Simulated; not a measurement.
# BSiH2 (doublet): correlated methods under varied settings at scale of all distances = 1.722

What do other methods and options give for BSiH2 (doublet) at this geometry, and how long do they take?

Method: the settings change from run to run; program: unnamed code, Gaussian basis.

14 further runs of the same task are left out: 1 for a mislabelled method, 9 that didn't finish, 4 set aside as unsound or not needed.

## (1) The system

The geometry derives from a PBE0/def2-TZVP stationary point (not a proven minimum). All distances are scaled together.

4 atoms, charge 0, spin multiplicity 2.

Atoms are counted from 1 here; the program's logs count them from 0.

No contacts short enough for the rule that draws bonds.

## (2) MP2 on UHF/def2-SVP

File in.yaml:

```yaml
crystal:
  periodic: [false, false, false]
  atoms:
    - {symbol: Si, position_ang: [-0.146372, 0.000001, 0.851164]}
    - {symbol: B, position_ang: [0.152350, -0.000002, -2.500096]}
    - {symbol: H, position_ang: [1.222231, -2.078175, 1.549293]}
    - {symbol: H, position_ang: [1.222232, 2.078177, 1.549290]}
basis:
  gaussian: {orbitals: def2-SVP}
magnetization: {spin_polarized: true, initial_magnetization: 1}
correlation: {method: mp2, electrons: outside_noble_gas}
```

Command:

```sh
dft run in.yaml --threads 1 --pin off --events-out ev --progress --plain --max-ram 2393MiB
```

The log of the run:

```text
Functional definition: HF
  name "HF"
  cite "Fock, Z. Phys. 61, 126 (1930) doi:10.1007/BF01340294"
  parent pbe
  exchange = exact_x
  correlation = 0
414 factors; integrals over basis functions are off by at most 4.1e-4 eV
mean field evaluation 1: about -8547.2203 eV, gradient 1.0e1 eV
mean field evaluation 2: about -8547.2213 eV, gradient 1.0e1 eV
mean field evaluation 4: about -8549.6415 eV, gradient 2.6e0 eV
mean field evaluation 8: about -8550.3247 eV, gradient 5.3e-1 eV
mean field evaluation 16: about -8551.9155 eV, gradient 9.9e-3 eV
mean field evaluation 32: about -8551.8421 eV, gradient 1.4e-2 eV
mean field evaluation 64: about -8551.8231 eV, gradient 3.1e-1 eV
mean field evaluation 96: about -8551.6404 eV, gradient 8.0e-5 eV
mean field evaluation 128: about -8551.9133 eV, gradient 5.5e-2 eV
mean field evaluation 160: about -8551.1383 eV, gradient 6.9e-1 eV
mean field evaluation 192: about -8551.6566 eV, gradient 6.6e-3 eV
mean field evaluation 224: about -8551.4800 eV, gradient 1.5e0 eV
mean field evaluation 256: about -8549.6403 eV, gradient 2.6e0 eV
mean field evaluation 288: about -8550.3083 eV, gradient 1.7e-5 eV
mean field -8551.91444212 eV, -314.2770590519 hartree, gradient 2.6e-6 eV, S^2 2.274950; 19 other end points of the search recorded, 0 dependent functions left out
6 core orbitals not correlated: weight in the atoms' cores, before any rotation towards them, 1.000 or more for the frozen orbitals, at most 0.000 for the correlated occupied ones
reference -8551.91444212 eV, -314.2770590519 hartree; 5, 4 occupied and 31, 32 virtual orbitals, 414 factors
second order -2.49210699 eV of doubles, -0.00000000 eV of singles
Total energy: -8554.40654911 eV, -314.3686422947 hartree
```

Run time: 2 s. Hardware: 1 thread of Intel Xeon 6975P-C, shared host.

From the report: ⟨S²⟩ of the determinant 2.275 (pure doublet: 0.75). The determinant is far from a pure spin state, so its energy mixes those of several spin states (harmless only where they are near-degenerate, as at dissociation).

## (3) BCCD on ROHF/cc-pVDZ

Edit in.yaml of step 2 so:

```diff
@@ -8,4 +8,5 @@
 basis:
-  gaussian: {orbitals: def2-SVP}
-magnetization: {spin_polarized: true, initial_magnetization: 1}
-correlation: {method: mp2, electrons: outside_noble_gas}
+  gaussian: {orbitals: cc-pVDZ}
+magnetization: {spin_polarized: false, initial_magnetization: 1}
+correlation: {method: bccd, electrons: valence}
+accuracy: high
```

Launched as before.

The log of the run:

```text
Functional definition: HF
  name "HF"
  cite "Fock, Z. Phys. 61, 126 (1930) doi:10.1007/BF01340294"
  parent pbe
  exchange = exact_x
  correlation = 0
836 factors; integrals over basis functions are off by at most 3.2e-9 eV
mean field evaluation 1: about -8550.7396 eV, gradient 1.3e1 eV
mean field evaluation 2: about -8550.7584 eV, gradient 1.3e1 eV
mean field evaluation 4: about -8553.0312 eV, gradient 2.3e0 eV
mean field evaluation 8: about -8553.6056 eV, gradient 1.3e0 eV
mean field evaluation 16: about -8553.6382 eV, gradient 3.6e-5 eV
mean field evaluation 32: about -8553.6186 eV, gradient 6.2e-1 eV
mean field evaluation 64: about -8553.6382 eV, gradient 2.3e-6 eV
mean field evaluation 96: about -8548.7781 eV, gradient 1.1e1 eV
mean field evaluation 128: about -8553.3265 eV, gradient 2.6e-2 eV
mean field evaluation 160: about -8553.4619 eV, gradient 1.2e0 eV
mean field evaluation 192: about -8553.6373 eV, gradient 1.3e-1 eV
mean field evaluation 224: about -8549.4354 eV, gradient 1.4e1 eV
mean field evaluation 256: about -8551.3602 eV, gradient 3.9e0 eV
mean field evaluation 288: about -8549.4006 eV, gradient 1.3e-4 eV
mean field evaluation 320: about -8553.3282 eV, gradient 7.2e-2 eV
mean field evaluation 352: about -8551.8105 eV, gradient 8.9e0 eV
mean field evaluation 384: about -8553.3520 eV, gradient 5.4e-1 eV
mean field evaluation 416: about -8553.3300 eV, gradient 3.7e-2 eV
mean field evaluation 448: about -8553.6377 eV, gradient 3.4e-2 eV
mean field evaluation 480: about -8552.4547 eV, gradient 1.8e0 eV
mean field evaluation 512: about -8552.1636 eV, gradient 1.2e0 eV
mean field evaluation 544: about -8549.9575 eV, gradient 1.8e0 eV
mean field evaluation 576: about -8548.7830 eV, gradient 2.5e0 eV
mean field evaluation 608: about -8547.1790 eV, gradient 1.4e-1 eV
mean field evaluation 640: about -8548.5797 eV, gradient 2.2e-3 eV
mean field evaluation 672: about -8545.4176 eV, gradient 1.7e1 eV
mean field evaluation 704: about -8551.2901 eV, gradient 5.3e-4 eV
mean field evaluation 736: about -8546.5489 eV, gradient 1.2e1 eV
mean field evaluation 768: about -8553.2654 eV, gradient 2.5e0 eV
mean field evaluation 800: about -8550.0220 eV, gradient 8.4e-1 eV
mean field -8553.63823853 eV, -314.3404074019 hartree, gradient 2.9e-8 eV, S^2 0.750000; 15 other end points of the search recorded, 0 dependent functions left out
mean field evaluation 832: about -8553.7579 eV, gradient 7.8e0 eV
mean field evaluation 864: about -8555.3557 eV, gradient 1.9e-8 eV
mean field evaluation 896: about -8554.9339 eV, gradient 2.6e-1 eV
mean field evaluation 928: about -8553.7447 eV, gradient 4.5e-1 eV
mean field evaluation 960: about -8553.7764 eV, gradient 5.9e-4 eV
mean field evaluation 992: about -8550.7494 eV, gradient 1.2e1 eV
mean field evaluation 1024: about -8555.3543 eV, gradient 6.5e-2 eV
mean field evaluation 1056: about -8554.5786 eV, gradient 7.4e-1 eV
mean field evaluation 1088: about -8555.0677 eV, gradient 1.1e-1 eV
mean field evaluation 1120: about -8555.2072 eV, gradient 1.1e0 eV
mean field evaluation 1152: about -8552.8969 eV, gradient 3.6e0 eV
mean field evaluation 1184: about -8555.0558 eV, gradient 7.6e-1 eV
determinant -8553.63823853 eV, -314.3404074019 hartree, with singles and doubles -8559.71974293 eV, -314.5638985661 hartree
determinant -8553.33012283 eV, -314.3290843586 hartree, with singles and doubles -8559.45086609 eV, -314.5540175245 hartree
determinant -8553.32649793 eV, -314.3289511461 hartree, with singles and doubles -8559.44626759 eV, -314.5538485328 hartree
determinant -8551.29007962 eV, -314.2541141534 hartree, with singles and doubles -8558.47259512 eV, -314.5180667297 hartree
determinant -8553.63823853 eV, -314.3404074019 hartree, with singles and doubles -8559.72139450 eV, -314.5639592602 hartree
determinant -8553.33012283 eV, -314.3290843586 hartree, with singles and doubles -8559.44887974 eV, -314.5539445276 hartree
determinant -8553.32649793 eV, -314.3289511461 hartree, with singles and doubles -8559.44389334 eV, -314.5537612807 hartree
unrestricted determinant -8555.35574066 eV, -314.4035244409 hartree, S^2 2.2724
6 core orbitals not correlated: weight in the atoms' cores, before any rotation towards them, 1.000 or more for the frozen orbitals, at most 0.000 for the correlated occupied ones
reference -8553.63823853 eV, -314.3404074019 hartree; 5, 4 occupied and 31, 32 virtual orbitals, 836 factors
second order -3.98758327 eV of doubles, -0.05838899 eV of singles
cycle   1  -6.07714051 eV  change    6.0e-3 eV  update   5.3e-2
cycle   2  -6.06327496 eV  change    1.4e-2 eV  update   2.2e-2
cycle   3  -6.06426672 eV  change   -9.9e-4 eV  update   6.6e-3
cycle   4  -6.05793648 eV  change    6.3e-3 eV  update   3.5e-3
cycle   5  -6.05580529 eV  change    2.1e-3 eV  update   2.9e-3
cycle   6  -6.05521143 eV  change    5.9e-4 eV  update   2.7e-3
cycle   7  -6.05679656 eV  change   -1.6e-3 eV  update   2.6e-3
cycle   8  -6.06047499 eV  change   -3.7e-3 eV  update   2.3e-3
cycle   9  -6.05761230 eV  change    2.9e-3 eV  update   2.0e-3
cycle  10  -6.06300818 eV  change   -5.4e-3 eV  update   1.9e-3
cycle  11  -6.06862513 eV  change   -5.6e-3 eV  update   1.6e-3
cycle  12  -6.06986902 eV  change   -1.2e-3 eV  update   1.7e-3
cycle  13  -6.05802546 eV  change    1.2e-2 eV  update   1.9e-3
cycle  14  -6.05158478 eV  change    6.4e-3 eV  update   6.1e-4
cycle  15  -6.05330446 eV  change   -1.7e-3 eV  update   3.0e-4
cycle  16  -6.05230613 eV  change    1.0e-3 eV  update   1.3e-4
cycle  17  -6.05315931 eV  change   -8.5e-4 eV  update   1.5e-4
cycle  18  -6.05347475 eV  change   -3.2e-4 eV  update   5.6e-5
cycle  19  -6.05341266 eV  change    6.2e-5 eV  update   3.4e-5
cycle  20  -6.05340032 eV  change    1.2e-5 eV  update   2.4e-5
cycle  21  -6.05341181 eV  change   -1.1e-5 eV  update   1.8e-5
cycle  22  -6.05341887 eV  change   -7.1e-6 eV  update   1.6e-5
cycle  23  -6.05341783 eV  change    1.0e-6 eV  update   1.4e-5
cycle  24  -6.05340679 eV  change    1.1e-5 eV  update   1.3e-5
cycle  25  -6.05339157 eV  change    1.5e-5 eV  update   1.1e-5
cycle  26  -6.05338885 eV  change    2.7e-6 eV  update   8.1e-6
cycle  27  -6.05339193 eV  change   -3.1e-6 eV  update   6.2e-6
cycle  28  -6.05339786 eV  change   -5.9e-6 eV  update   4.9e-6
cycle  29  -6.05340146 eV  change   -3.6e-6 eV  update   3.6e-6
cycle  30  -6.05340224 eV  change   -7.9e-7 eV  update   2.6e-6
cycle  31  -6.05340119 eV  change    1.1e-6 eV  update   1.6e-6
cycle  32  -6.05340088 eV  change    3.1e-7 eV  update   1.0e-6
cycle  33  -6.05340130 eV  change   -4.2e-7 eV  update   7.4e-7
cycle  34  -6.05340196 eV  change   -6.6e-7 eV  update   5.3e-7
cycle  35  -6.05340252 eV  change   -5.6e-7 eV  update   3.4e-7
cycle  36  -6.05340256 eV  change   -4.2e-8 eV  update   2.2e-7
cycle  37  -6.05340243 eV  change    1.3e-7 eV  update   1.7e-7
cycle  38  -6.05340235 eV  change    8.1e-8 eV  update   1.5e-7
cycle  39  -6.05340231 eV  change    4.0e-8 eV  update   1.3e-7
cycle  40  -6.05340232 eV  change   -9.8e-9 eV  update   1.2e-7
cycle  41  -6.05340236 eV  change   -4.0e-8 eV  update   9.8e-8
cycle  42  -6.05340232 eV  change    4.5e-8 eV  update   8.0e-8
cycle  43  -6.05340224 eV  change    7.6e-8 eV  update   6.1e-8
cycle  44  -6.05340218 eV  change    5.8e-8 eV  update   4.6e-8
cycle  45  -6.05340215 eV  change    2.7e-8 eV  update   3.5e-8
cycle  46  -6.05340217 eV  change   -1.3e-8 eV  update   2.8e-8
cycle  47  -6.05340219 eV  change   -2.1e-8 eV  update   2.1e-8
cycle  48  -6.05340220 eV  change   -7.6e-9 eV  update   1.7e-8
cycle  49  -6.05340220 eV  change  -9.5e-10 eV  update   1.5e-8
cycle  50  -6.05340220 eV  change    2.1e-9 eV  update   1.2e-8
cycle  51  -6.05340219 eV  change    2.0e-9 eV  update   1.0e-8
cycle  52  -6.05340220 eV  change   -7.4e-9 eV  update   8.3e-9
cycle  53  -6.05340221 eV  change   -6.8e-9 eV  update   6.5e-9
cycle  54  -6.05340221 eV  change   -4.7e-9 eV  update   5.4e-9
cycle  55  -6.05340222 eV  change   -3.8e-9 eV  update   4.5e-9
cycle  56  -6.05340222 eV  change   7.9e-10 eV  update   3.6e-9
cycle  57  -6.05340221 eV  change   6.3e-10 eV  update   3.0e-9
cycle  58  -6.05340221 eV  change   1.7e-10 eV  update   2.6e-9
cycle  59  -6.05340222 eV  change  -6.9e-10 eV  update   2.3e-9
cycle  60  -6.05340222 eV  change  -4.8e-10 eV  update   2.0e-9
cycle  61  -6.05340222 eV  change  -2.1e-11 eV  update   1.8e-9
cycle  62  -6.05340221 eV  change   8.3e-10 eV  update   1.5e-9
cycle  63  -6.05340221 eV  change    1.0e-9 eV  update   1.3e-9
cycle  64  -6.05340221 eV  change   7.5e-10 eV  update   1.0e-9
Total energy: -8559.69164075 eV, -314.5628658300 hartree
```

It took 12 s on 1 thread of Intel Xeon 6975P-C, shared host.

From the report: correlation -6.0534 eV; largest double amplitude 0.11.

(Continued in part 2 of 2.)
